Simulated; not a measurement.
**CHSi2 (sextet): one geometry, many settings**

Aim: run CHSi2 (sextet) at one geometry under a spread of methods and options, and see what each costs and gives.

Program: an electronic-structure code, Gaussian basis. Level of theory: the settings change from run to run. These are calculated values, not measurements.

27 further runs of the same task are left out: 1 for a known fault of the program, 11 that didn't finish, 15 set aside as unsound or not needed.

### 1 The system

The geometry is a PBE0/def2-TZVP stationary point (not a proven minimum) of the parent state, kept for this charge and spin.

4 atoms, charge 0, spin multiplicity 6.

Atoms are counted from 1 here; the program's logs count them from 0.

Bond lengths: C1–Si2 1.685 Å, C1–H4 1.075 Å, Si2–Si3 2.242 Å. Angles: Si2–C1–H4 180.0°, C1–Si2–Si3 180.0°.

### 2 CCSD(T) on UHF/6-31G

in.yaml reads:

```yaml
crystal:
  periodic: [false, false, false]
  atoms:
    - {symbol: C, position_ang: [0.000000, 0.000000, 1.134195]}
    - {symbol: Si, position_ang: [0.000000, 0.000000, -0.550583]}
    - {symbol: Si, position_ang: [0.000000, 0.000000, -2.792583]}
    - {symbol: H, position_ang: [0.000000, 0.000000, 2.208970]}
basis:
  gaussian: {orbitals: 6-31G}
magnetization: {spin_polarized: true, initial_magnetization: 5}
hamiltonian: {pseudopotentials: {relativity: none}}
correlation: {method: ccsd_t, electrons: valence}
scf: {lower_state_search: off}
output: {forces: true}
```

On the command line:

```
$ dft run in.yaml --threads 1 --pin off --events-out ev --progress --plain --max-ram 2393MiB
```

Output, cut to the lines that bear on the results:

```text
Functional definition: HF
  name "HF"
  cite "Fock, Z. Phys. 61, 126 (1930) doi:10.1007/BF01340294"
  parent pbe
[...]
439 factors; integrals over basis functions are off by at most 2.3e-4 eV
[...]
mean field -16760.63411334 eV, -615.9419428994 hartree, gradient 2.4e-6 eV, S^2 8.860927; 2 other end points of the search recorded, 0 dependent functions left out
11 core orbitals not correlated: weight in the atoms' cores, before any rotation towards them, 1.000 or more for the frozen orbitals, at most 0.000 for the correlated occupied ones
reference -16760.63411334 eV, -615.9419428994 hartree; 9, 4 occupied and 17, 22 virtual orbitals, 439 factors
second order -2.57178702 eV of doubles, -0.00000000 eV of singles
cycle   1  -3.10882076 eV  change   -5.4e-1 eV  update   7.4e-2
[...]
cycle  22  -3.46622693 eV  change    1.2e-7 eV  update   2.5e-7
perturbative correction -0.09196170 eV, -0.0033795303 hartree
[...]
Total energy: -16764.19230197 eV, -616.0727039199 hartree
Atom 0 at     0.000000     0.000000     1.134195 Å, force    -0.000000     0.000000     7.468916 eV/Å
Atom 1 at     0.000000     0.000000    -0.550583 Å, force     0.000000     0.000000    -4.309615 eV/Å
Atom 2 at     0.000000     0.000000    -2.792583 Å, force    -0.000000    -0.000000    -3.574430 eV/Å
Atom 3 at     0.000000     0.000000     2.208970 Å, force     0.000000    -0.000000     0.415129 eV/Å
Dipole moment:     0.000000     0.000000     0.676452 e Å
Checks for a lower state left out: starts, cluster_reference, orbital_swaps, neighbouring_geometries, increment
```

Run time: 2 s. Hardware: 1 thread of Arm Neoverse V2, shared host.

From the report: ⟨S²⟩ of the determinant 8.861 (pure sextet: 8.75); correlation -3.5582 eV; T1 0.019; largest double amplitude 0.10.

### 3 CCSD on ROHF/cc-pVDZ

in.yaml reads:

```yaml
crystal:
  periodic: [false, false, false]
  atoms:
    - {symbol: C, position_ang: [0.000000, 0.000000, 1.134195]}
    - {symbol: Si, position_ang: [0.000000, 0.000000, -0.550583]}
    - {symbol: Si, position_ang: [0.000000, 0.000000, -2.792583]}
    - {symbol: H, position_ang: [0.000000, 0.000000, 2.208970]}
basis:
  gaussian: {orbitals: cc-pVDZ}
magnetization: {spin_polarized: false, initial_magnetization: 5}
correlation: {method: ccsd, electrons: valence}
accuracy: high
scf: {omitted_lower_state_checks: [cluster_reference]}
```

Launched as before.

Output, cut to the lines that bear on the results:

```text
Functional definition: HF
  name "HF"
  cite "Fock, Z. Phys. 61, 126 (1930) doi:10.1007/BF01340294"
  parent pbe
[...]
1079 factors; integrals over basis functions are off by at most 3.9e-9 eV
[...]
mean field -16762.76342124 eV, -616.0201935214 hartree, gradient 9.4e-8 eV, S^2 8.750000; 17 other end points of the search recorded, 0 dependent functions left out
11 core orbitals not correlated: weight in the atoms' cores, before any rotation towards them, 1.000 or more for the frozen orbitals, at most 0.000 for the correlated occupied ones
reference -16762.76342124 eV, -616.0201935214 hartree; 9, 4 occupied and 35, 40 virtual orbitals, 1079 factors
second order -5.67840579 eV of doubles, -0.18300796 eV of singles
cycle   1  -6.73369166 eV  change   -8.7e-1 eV  update   8.2e-2
[...]
cycle  35  -7.07940883 eV  change   1.5e-10 eV  update   1.0e-9
Total energy: -16769.84283007 eV, -616.2803569974 hartree
Checks for a lower state left out: cluster_reference
```

Wall time 8 s (1 thread of Arm Neoverse V2, shared host).

From the report: correlation -7.0794 eV; T1 0.026; largest double amplitude 0.05.

### 4 CCSD on ROHF/cc-pVDZ

in.yaml: that of step 3 with these lines changed.

```diff
@@ -10,4 +10,3 @@
 magnetization: {spin_polarized: false, initial_magnetization: 5}
-correlation: {method: ccsd, electrons: valence}
+correlation: {method: ccsd, electrons: outside_noble_gas}
 accuracy: high
-scf: {omitted_lower_state_checks: [cluster_reference]}
```

The command is unchanged.

Output, cut to the lines that bear on the results:

```text
Functional definition: HF
  name "HF"
  cite "Fock, Z. Phys. 61, 126 (1930) doi:10.1007/BF01340294"
  parent pbe
[...]
1079 factors; integrals over basis functions are off by at most 3.9e-9 eV
[...]
mean field -16762.76342124 eV, -616.0201935214 hartree, gradient 9.4e-8 eV, S^2 8.750000; 20 other end points of the search recorded, 0 dependent functions left out
[...]
determinant -16762.76342124 eV, -616.0201935214 hartree, with singles and doubles -16769.84167251 eV, -616.2803144578 hartree
determinant -16762.67252839 eV, -616.0168532708 hartree, with singles and doubles -16769.84582061 eV, -616.2804668975 hartree
determinant -16762.37672188 eV, -616.0059825819 hartree, with singles and doubles -16769.74880192 eV, -616.2769015264 hartree
determinant -16761.82520442 eV, -615.9857146891 hartree, with singles and doubles -16769.13356723 eV, -616.2542920686 hartree
[...]
determinant -16759.93621310 eV, -615.9162955386 hartree, with singles and doubles -16767.02723772 eV, -616.1768858870 hartree
determinant -16762.76342124 eV, -616.0201935214 hartree, with singles and doubles -16769.84283630 eV, -616.2803572262 hartree
determinant -16762.67252839 eV, -616.0168532708 hartree, with singles and doubles -16769.84656720 eV, -616.2804943345 hartree
determinant -16762.37672188 eV, -616.0059825819 hartree, with singles and doubles -16769.74941709 eV, -616.2769241337 hartree
11 core orbitals not correlated: weight in the atoms' cores, before any rotation towards them, 1.000 or more for the frozen orbitals, at most 0.000 for the correlated occupied ones
reference -16762.76342124 eV, -616.0201935214 hartree; 9, 4 occupied and 35, 40 virtual orbitals, 1079 factors
second order -5.67840579 eV of doubles, -0.18300796 eV of singles
cycle   1  -7.07941161 eV  change    3.4e-6 eV  update   5.0e-6
[...]
cycle  25  -7.07940883 eV  change   2.4e-10 eV  update   1.1e-9
Total energy: -16769.84283007 eV, -616.2803569974 hartree
```

Wall time 31 s (1 thread of Arm Neoverse V2, shared host).

From the report: correlation -7.0794 eV; T1 0.026; largest double amplitude 0.05.

### 5 CASCI(5,6)/6-31G

in.yaml: that of step 4 with these lines changed.

```diff
@@ -8,5 +8,6 @@
 basis:
-  gaussian: {orbitals: cc-pVDZ}
+  gaussian: {orbitals: 6-31G}
 magnetization: {spin_polarized: false, initial_magnetization: 5}
-correlation: {method: ccsd, electrons: outside_noble_gas}
-accuracy: high
+correlation: {active_space: {window: {electrons: 5, orbitals: 6}, fixed_orbitals: true}}
+scf: {lower_state_search: light}
+output: {forces: true}
```

Same command.

Output, cut to the lines that bear on the results:

```text
Functional definition: HF
  name "HF"
  cite "Fock, Z. Phys. 61, 126 (1930) doi:10.1007/BF01340294"
  parent pbe
[...]
439 factors; integrals over basis functions are off by at most 2.3e-4 eV
[...]
mean field -16760.24285920 eV, -615.9275645750 hartree, gradient 9.2e-6 eV, S^2 8.750000; 19 other end points of the search recorded, 0 dependent functions left out
reference -16760.24285920 eV, -615.9275645750 hartree; 20, 15 occupied and 17, 22 virtual orbitals, 439 factors
state -16760.24285920 eV, -615.9275645750 hartree
[...]
WARN: the results are in doubt because the forces break the atoms' symmetry
Total energy: -16760.24285920 eV, -615.9275645750 hartree
Atom 0 at     0.000000     0.000000     1.134195 Å, force    -0.176008    -0.000000     7.694828 eV/Å
Atom 1 at     0.000000     0.000000    -0.550583 Å, force     0.734240     0.000000    -3.738508 eV/Å
Atom 2 at     0.000000     0.000000    -2.792583 Å, force    -0.367287     0.000000    -3.439837 eV/Å
Atom 3 at     0.000000     0.000000     2.208970 Å, force    -0.190945     0.000000    -0.516483 eV/Å
Dipole moment:    -0.040726    -0.000000     0.800714 e Å
In doubt: the forces break the atoms' symmetry
```

Run time: 2 s. Hardware: 1 thread of Arm Neoverse V2, shared host.

From the report: 4 determinants; active occupations 1.00, 1.00, 1.00, 1.00, 1.00, 0.00. With so small a space the active step adds no correlation: the energy is the mean field's. The program marks this result as in doubt; its last lines say why.

### 6 CCSD on UHF/cc-pVDZ

in.yaml reads:

```yaml
crystal:
  periodic: [false, false, false]
  atoms:
    - {symbol: C, position_ang: [0.000000, 0.000000, 1.134195]}
    - {symbol: Si, position_ang: [0.000000, 0.000000, -0.550583]}
    - {symbol: Si, position_ang: [0.000000, 0.000000, -2.792583]}
    - {symbol: H, position_ang: [0.000000, 0.000000, 2.208970]}
basis:
  gaussian: {orbitals: cc-pVDZ}
magnetization: {spin_polarized: true, initial_magnetization: 5}
correlation: {method: ccsd, electrons: valence}
```

The command is unchanged.

Output, cut to the lines that bear on the results:

```text
Functional definition: HF
  name "HF"
  cite "Fock, Z. Phys. 61, 126 (1930) doi:10.1007/BF01340294"
  parent pbe
[...]
547 factors; integrals over basis functions are off by at most 9.3e-4 eV
[...]
mean field -16763.24108265 eV, -616.0377472546 hartree, gradient 1.2e-6 eV, S^2 8.916882; 21 other end points of the search recorded, 0 dependent functions left out
determinant -16763.24108265 eV, -616.0377472546 hartree, with singles and doubles -16769.85161965 eV, -616.2806800085 hartree
determinant -16762.64598768 eV, -616.0158779177 hartree, with singles and doubles -16769.75529049 eV, -616.2771399772 hartree
determinant -16762.30160842 eV, -616.0032222134 hartree, with singles and doubles -16769.15423595 eV, -616.2550516302 hartree
determinant -16762.30096666 eV, -616.0031986289 hartree, with singles and doubles -16769.15636110 eV, -616.2551297278 hartree
determinant -16761.76444153 eV, -615.9834816943 hartree, with singles and doubles -16769.05508382 eV, -616.2514078565 hartree
determinant -16761.56433600 eV, -615.9761279517 hartree, with singles and doubles -16768.54110621 eV, -616.2325195277 hartree
determinant -16760.29482761 eV, -615.9294743787 hartree, with singles and doubles -16767.03802630 eV, -616.1772823599 hartree
determinant -16763.24108265 eV, -616.0377472546 hartree, with singles and doubles -16769.85281763 eV, -616.2807240334 hartree
determinant -16762.64598768 eV, -616.0158779177 hartree, with singles and doubles -16769.75580231 eV, -616.2771587862 hartree
11 core orbitals not correlated: weight in the atoms' cores, before any rotation towards them, 1.000 or more for the frozen orbitals, at most 0.000 for the correlated occupied ones
reference -16763.24108265 eV, -616.0377472546 hartree; 9, 4 occupied and 35, 40 virtual orbitals, 547 factors
second order -5.26616745 eV of doubles, -0.00000000 eV of singles
cycle   1  -6.61174002 eV  change   -5.0e-6 eV  update   4.1e-6
Total energy: -16769.85282267 eV, -616.2807242187 hartree
```

Run time: 21 s. Hardware: 1 thread of Arm Neoverse V2, shared host.

From the report: ⟨S²⟩ of the determinant 8.917 (pure sextet: 8.75); correlation -6.6117 eV; T1 0.029; largest double amplitude 0.06.

[end of part 1 of 2]
